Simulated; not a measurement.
# The cluster Mg₃H₆: reading failed and doubtful runs

3 inputs were typed for the cluster Mg₃H₆. Each is run as it stands; the log then has to tell whether the result can be used.

Computed with an electronic-structure code, Gaussian basis. Level: the settings change from run to run.

2 further runs of the same task are left out: 2 set aside as unsound or not needed. Runs told in other sessions of the task aren't counted.

### 1 The geometry

An earlier r2SCAN-D4 in a triple-zeta def2 set relaxation fixed the geometry.

9 atoms, charge 0, spin multiplicity 1.

Atoms are counted from 1 here; the program's logs count them from 0.

Bond lengths: Mg1–Mg2 2.618 Å, Mg1–Mg3 2.618 Å, Mg1–H4 1.769 Å, Mg1–H6 1.769 Å, Mg1–H8 2.012 Å, Mg1–H9 2.013 Å, Mg2–Mg3 3.152 Å, Mg2–H5 1.702 Å, Mg2–H6 1.991 Å, Mg2–H8 2.004 Å, Mg2–H9 2.004 Å, Mg3–H4 1.991 Å, Mg3–H7 1.702 Å, Mg3–H8 2.005 Å, Mg3–H9 2.004 Å. Angles: Mg2–Mg1–Mg3 74.0°, Mg2–Mg1–H4 123.5°, Mg2–Mg1–H6 49.5°, Mg2–Mg1–H8 49.2°, Mg2–Mg1–H9 49.2°, Mg3–Mg1–H4 49.5°, Mg3–Mg1–H6 123.5°, Mg3–Mg1–H8 49.2°, Mg3–Mg1–H9 49.2°, H4–Mg1–H6 173.0°, H4–Mg1–H8 87.1°, H4–Mg1–H9 87.1°, H6–Mg1–H8 87.1°, H6–Mg1–H9 87.1°, H8–Mg1–H9 70.1°, Mg1–Mg2–Mg3 53.0°, Mg1–Mg2–H5 174.7°, Mg1–Mg2–H6 42.5° and more.

### 2 Attempt 1

in.yaml

```yaml
crystal:
  periodic: [false, false, false]
  atoms:
    - {symbol: Mg, position_ang: [-1.112653, -0.640026, 2.290608]}
    - {symbol: Mg, position_ang: [2.023486, -2.075268, -0.288122]}
    - {symbol: Mg, position_ang: [-2.029618, 2.364663, -1.425115]}
    - {symbol: H, position_ang: [-3.669657, 1.668880, 2.128842]}
    - {symbol: H, position_ang: [5.017917, -2.907125, -2.357122]}
    - {symbol: H, position_ang: [1.032636, -3.069096, 3.469058]}
    - {symbol: H, position_ang: [-2.213269, 4.707662, -3.813920]}
    - {symbol: H, position_ang: [-1.722662, -1.304600, -1.022045]}
    - {symbol: H, position_ang: [1.354207, 1.479282, 0.842382]}
basis:
  gaussian: {orbitals: def2-SVP}
hamiltonian: {xc: {name: B3LYP5}}
scf: {omitted_lower_state_checks: [starts]}
output: {forces: true}
```

Run with:

```bash
$ dft run in.yaml --threads 4 --pin off --events-out ev --progress --plain --max-ram 3916MiB
```

The log of the run, cut to the lines that bear on the results:

```text
Functional definition: B3LYP5
  name "B3LYP5"
  cite "Stephens, Devlin, Chabalowski & Frisch, J. Phys. Chem. 98, 11623 (1994) doi:10.1021/j100096a001"
  cite "Becke, Phys. Rev. A 38, 3098 (1988) doi:10.1103/PhysRevA.38.3098"
  cite "Lee, Yang & Parr, Phys. Rev. B 37, 785 (1988) doi:10.1103/PhysRevB.37.785"
  cite "Vosko, Wilk & Nusair, Can. J. Phys. 58, 1200 (1980) doi:10.1139/p80-159"
[...]
738 factors; integrals over basis functions are off by at most 6.3e-4 eV
[...]
mean field -16403.33488651 eV, -602.8114384997 hartree, gradient 2.3e-5 eV, S^2 0.000000; 0 other end points of the search recorded, 0 dependent functions left out
[...]
reference -16403.33533060 eV, -602.8114548195 hartree; 21, 21 occupied and 63, 63 virtual orbitals, 738 factors
Total energy: -16403.33533060 eV, -602.8114548195 hartree
Atom 0 at    -1.112653    -0.640026     2.290608 Å, force     0.246961     0.219868    -0.497337 eV/Å
Atom 1 at     2.023486    -2.075268    -0.288122 Å, force     0.206470     0.410068    -0.090095 eV/Å
Atom 2 at    -2.029618     2.364663    -1.425115 Å, force    -0.002002    -0.009213    -0.355033 eV/Å
Atom 3 at    -3.669657     1.668880     2.128842 Å, force     0.782628    -0.537048    -0.146952 eV/Å
Atom 4 at     5.017917    -2.907125    -2.357122 Å, force    -0.635349     0.154603     0.432663 eV/Å
Atom 5 at     1.032636    -3.069096     3.469058 Å, force    -0.583565     0.681866    -0.502770 eV/Å
Atom 6 at    -2.213269     4.707662    -3.813920 Å, force     0.060946    -0.772000     0.804720 eV/Å
Atom 7 at    -1.722662    -1.304600    -1.022045 Å, force     0.254184     0.566453     0.358916 eV/Å
Atom 8 at     1.354207     1.479282     0.842382 Å, force    -0.330273    -0.714598    -0.004111 eV/Å
Dipole moment:    -0.397798    -0.081315     0.079791 e Å
Checks for a lower state left out: starts
```

It took 1.1 s on 4 threads of Arm Neoverse V2, shared host.

**Diagnosis.** The run converged, but a converged run isn't a right one. The coordinates are in bohr but typed as ångström. The shortest distance is 3.35 Å (Mg3–H7), against 1.70 Å in the relaxed molecule. Its energy is no property of the relaxed molecule. To mend it, take the coordinates from the file in ångström.

### 3 Attempt 2

in.yaml

```yaml
crystal:
  periodic: [false, false, false]
  atoms:
    - {symbol: Mg, position_ang: [-0.489423, -0.240132, 0.828517]}
    - {symbol: Mg, position_ang: [0.776211, -0.602839, -0.143555]}
    - {symbol: Mg, position_ang: [-0.518288, 0.750468, -0.386265]}
    - {symbol: H, position_ang: [-1.301863, 0.623577, 0.729245]}
    - {symbol: H, position_ang: [1.839377, -1.056907, -0.679614]}
    - {symbol: H, position_ang: [0.389957, -1.145300, 0.919952]}
    - {symbol: H, position_ang: [-0.768664, 1.669663, -1.323086]}
    - {symbol: H, position_ang: [-0.457450, -0.519568, -0.361075]}
    - {symbol: H, position_ang: [0.417563, 0.536449, 0.362294]}
basis:
  gaussian: {orbitals: aug-cc-pVDZ}
hamiltonian: {xc: {name: HF}}
correlation: {method: rpa}
scf: {omitted_lower_state_checks: [starts]}
```

Same command.

The log of the run:

```text
Functional definition: HF
  name "HF"
  cite "Fock, Z. Phys. 61, 126 (1930) doi:10.1007/BF01340294"
  parent pbe
  exchange = exact_x
  correlation = 0
these checks for a lower state are left out or cut short: starts
1287 factors; integrals over basis functions are off by at most 2.1e-4 eV
mean field evaluation 1: about -16351.0462 eV, gradient 2.1e1 eV
mean field evaluation 2: about -16351.0538 eV, gradient 2.1e1 eV
mean field evaluation 4: about -16352.7519 eV, gradient 8.0e-1 eV
mean field evaluation 8: about -16352.7575 eV, gradient 1.4e-4 eV
mean field -16352.75745712 eV, -600.9527522520 hartree, gradient 1.0e-6 eV, S^2 0.000000; 0 other end points of the search recorded, 0 dependent functions left out
3 core orbitals not correlated: weight in the atoms' cores, before any rotation towards them, 1.000 or more for the frozen orbitals, at most 0.000 for the correlated occupied ones
reference -16352.75745712 eV, -600.9527522520 hartree; 18, 18 occupied and 114, 114 virtual orbitals, 1287 factors
Total energy: -16362.61975505 eV, -601.3151850162 hartree
Checks for a lower state left out: starts
```

Run time: 1.1 s. Hardware: 4 threads of Arm Neoverse V2, shared host.

Diagnosis: The run converged, but a converged run isn't a right one. The geometry is squeezed well below its size. The shortest distance is 1.19 Å (Mg1–H4), against 1.70 Å in the relaxed molecule. Its energy is no property of the relaxed molecule. Fix: use the relaxed coordinates.

### 4 Attempt 3

in.yaml

```yaml
crystal:
  periodic: [false, false, false]
  atoms:
    - {symbol: Mg, position_ang: [-0.699176, -0.400220, 1.380862]}
    - {symbol: Mg, position_ang: [1.293684, -1.004731, -0.205079]}
    - {symbol: Mg, position_ang: [-0.863813, 1.250779, -0.643775]}
    - {symbol: H, position_ang: [-1.859805, 0.890824, 1.041779]}
    - {symbol: H, position_ang: [2.627682, -1.509867, -1.132689]}
    - {symbol: H, position_ang: [0.557081, -1.636143, 1.533253]}
    - {symbol: H, position_ang: [-1.098092, 2.385232, -1.890122]}
    - {symbol: H, position_ang: [-0.653500, -0.742241, -0.601791]}
    - {symbol: H, position_ang: [0.695938, 0.766355, 0.517562]}
basis:
  gaussian: {orbitals: def2-SVP}
hamiltonian: {xc: {name: r2SCAN}}
correlation: {method: rpa}
md: {timestep: 2 fs, n_steps: 15, ensemble: nvt_nose_hoover, temperature: 1500, initial_velocities: maxwell_boltzmann, seed: 452}
scf: {omitted_lower_state_checks: [starts]}
```

Launched as before.

The log of the run:

```text
Error: forces are implemented only for Hartree–Fock and Kohn–Sham states of molecules, for MP2, coupled cluster and FCI on these and for active spaces without a correction or with SC-NEVPT2: ask for no forces
```

Wall time 0.05 s (4 threads of Arm Neoverse V2, shared host).

Diagnosis: Refused before any calculation. The last message tells what the program can't do with this input.

### 5 Summary

```csv
attempt,level,ended,cause,time
1,B3LYP5/def2-SVP,converged,the coordinates are in bohr but typed as ångström,1.1 s
2,RPA/aug-cc-pVDZ,converged,the geometry is squeezed well below its size,1.1 s
3,RPA/def2-SVP,refused,see the message,0.05 s
```

In words: 2 converged, 1 refused. A refusal costs next to no computing time. The dangerous case is the input that converges on a wrong geometry, charge, spin, basis or grid: often only a look at the input shows it.
